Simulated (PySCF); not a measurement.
Intended: C2H6O, charge -1, doublet, at the geometry of the source list (a state made from the parent by changing its charge; the spin is typed, not shown lowest) (in this run its highest filled SCF level lies above zero, so its values depend strongly on the basis, on diffuse functions most of all), TPSS/6-31G (PySCF).

Here is a job for PySCF.
```python
from pyscf import gto, scf, dft

mol = gto.Mole()
mol.atom = '''
    C     1.166600    0.054100   -0.083700
    O    -0.037700    0.254100   -0.777000
    C    -1.170000   -0.027900    0.002500
    H     1.273200   -0.990200    0.237300
    H     1.229000    0.700700    0.801200
    H     1.970300    0.305700   -0.772500
    H    -1.177100   -1.074300    0.333300
    H    -2.038200    0.157600   -0.628500
    H    -1.216100    0.620200    0.887300
'''
mol.basis = '6-31g'
mol.charge = -1
mol.spin = 1
mol.verbose = 4
mol.build()

mf = dft.UKS(mol)
mf.xc = ',tpss'
mf.kernel()
```

The log (banner, timings and long lists left out):

```
PySCF version 2.14.0

[INPUT] verbose = 4
[INPUT] num. atoms = 9
[INPUT] num. electrons = 27
[INPUT] charge = -1
[INPUT] spin (= nelec alpha-beta = 2S) = 1
[INPUT] symmetry False subgroup None
[INPUT] Mole.unit = angstrom
[INPUT] Symbol           X                Y                Z      unit          X                Y                Z       unit  Magmom
[INPUT]  1 C      1.166600000000   0.054100000000  -0.083700000000 AA    2.204554496918   0.102234183339  -0.158170076626 Bohr   0.0
[INPUT]  2 O     -0.037700000000   0.254100000000  -0.777000000000 AA   -0.071242674896   0.480179408252  -1.468317198787 Bohr   0.0
[INPUT]  3 C     -1.170000000000  -0.027900000000   0.002500000000 AA   -2.210979565741  -0.052723358875   0.004724315311 Bohr   0.0
[INPUT]  4 H      1.273200000000  -0.990200000000   0.237300000000 AA    2.405999301796  -1.871206808544   0.448432009359 Bohr   0.0
[INPUT]  5 H      1.229000000000   0.700700000000   0.801200000000 AA    2.322473407090   1.324131095483   1.514048571002 Bohr   0.0
[INPUT]  6 H      1.970300000000   0.305700000000  -0.772500000000 AA    3.723327383231   0.577689276280  -1.459813431227 Bohr   0.0
[INPUT]  7 H     -1.177100000000  -1.074300000000   0.333300000000 AA   -2.224396621226  -2.030132775620   0.629845717318 Bohr   0.0
[INPUT]  8 H     -2.038200000000   0.157600000000  -0.628500000000 AA   -3.851639787089   0.297820837231  -1.187692869289 Bohr   0.0
[INPUT]  9 H     -1.216100000000   0.620200000000   0.887300000000 AA   -2.298095940084   1.172008142455   1.676753990327 Bohr   0.0

nuclear repulsion = 84.1791612988571
number of shells = 27
number of NR pGTOs = 90
number of NR cGTOs = 39
basis = 6-31g
ecp = {}

******** <class 'pyscf.dft.uks.UKS'> ********
method = UKS
initial guess = minao
damping factor = 0
level_shift factor = 0
DIIS = <class 'pyscf.scf.diis.CDIIS'>
diis_start_cycle = 1
diis_space = 8
diis_damp = 0
SCF conv_tol = 1e-09
SCF conv_tol_grad = None
SCF max_cycles = 50
direct_scf = True
direct_scf_tol = 1e-13
number electrons alpha = 14  beta = 13
XC library pyscf.dft.libxc version 7.1.2
    S. Lehtola, C. Steigemann, M. J. T. Oliveira, and M. A. L. Marques,  SoftwareX 7, 1–5 (2018)
XC functionals = ,tpss
    J. Tao, J. P. Perdew, V. N. Staroverov, and G. E. Scuseria,  Phys. Rev. Lett. 91, 146401 (2003)
    J. P. Perdew, J. Tao, V. N. Staroverov, and G. E. Scuseria,  J. Chem. Phys. 120, 6898 (2004)
radial grids:
    Treutler-Ahlrichs [JCP 102, 346 (1995); DOI:10.1063/1.469408] (M4) radial grids

becke partition: Becke, JCP 88, 2547 (1988); DOI:10.1063/1.454033
pruning grids: <function nwchem_prune>
grids dens level: 3
symmetrized grids: False
atomic radii adjust function: <function treutler_atomic_radii_adjust>
small_rho_cutoff = 0
Set gradient conv threshold to 3.16228e-05
tot grids = 101168
init E= -134.495872226225

cycle= 1 E= -133.616397316676  delta_E= 0.879  |g|= 1.25  |ddm|=   11

cycle= 2 E= -131.052268968917  delta_E= 2.56  |g|= 2.74  |ddm|= 11.7

cycle= 3 E= -134.249996748257  delta_E= -3.2  |g|= 0.158  |ddm|= 9.37

cycle= 4 E= -134.262167854961  delta_E= -0.0122  |g|= 0.0546  |ddm|= 1.65

cycle= 5 E= -134.264426617607  delta_E= -0.00226  |g|= 0.0154  |ddm|= 1.05

cycle= 6 E= -134.264633411584  delta_E= -0.000207  |g|= 0.0064  |ddm|= 0.451

cycle= 7 E= -134.264664229009  delta_E= -3.08e-05  |g|= 0.00205  |ddm|= 0.172

cycle= 8 E= -134.264667522872  delta_E= -3.29e-06  |g|= 0.000255  |ddm|= 0.0468

cycle= 9 E= -134.264667548071  delta_E= -2.52e-08  |g|= 0.000155  |ddm|= 0.00135

cycle= 10 E= -134.264667562392  delta_E= -1.43e-08  |g|= 3.34e-05  |ddm|= 0.00258

cycle= 11 E= -134.264667563035  delta_E= -6.43e-10  |g|= 4.62e-06  |ddm|= 0.000445

Extra cycle  E= -134.264667562875  delta_E= 1.6e-10  |g|= 1.3e-05  |ddm|= 0.000518
converged SCF energy = -134.264667562875  <S^2> = 0.75026297  2S+1 = 2.000263
```

### Question
Diagnose this run.

### Answer
A comma was put ahead of the name, which keeps the correlation part alone. The run ends without an error, but with the wrong result: -134.26467 Eh against -154.82765 Eh for the correct input (20.56 Eh). Signs: functional in use ,tpss in place of tpss. Mend: 'tpss'.
```diff
 mf = dft.UKS(mol)
-mf.xc = ',tpss'
+mf.xc = 'tpss'
 mf.kernel()
```
